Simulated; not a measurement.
Sr (fcc (Cu type), Fm-3m) at seven volumes, LDA in a plane-wave PAW code, scaled uniformly. One row is withheld.

```tsv
V (Å³/atom)	P (GPa)
44.008	1.67
45.459	1.07
46.910	0.54
48.361	0.08
49.812	-0.33
51.263	?
52.713	-1.00
```

Question: Fit the shown pressures and predict the withheld one.

Answer: Third-order Birch–Murnaghan: P = (3/2)B₀(x^(7/2) − x^(5/2))[1 + (3/4)(B′ − 4)(x − 1)] with x = (V₀/V)^(2/3). Least squares on the six rows gives V₀ = 48.626 Å³/atom, B₀ = 14.19 GPa, B′ = 3.34. At V = 51.263, x = 0.9654 and P = -0.69 GPa. The run itself gave -0.69 GPa.

The cell was relaxed with LDA under the symmetry of its start. The volume lies 12 % below the measured one (static lattice; 0 K; as given in Gábor I. Csonka, John P. Perdew, Adrienn Ruzsinszky et al., Physical Review B (2009), arXiv:0903.4037).

Potentials: the earlier of the program's two PAW sets. The files were generated under PBE; for other functionals the program regenerates the frozen cores, and for LDA and PBEsol the local potential too.
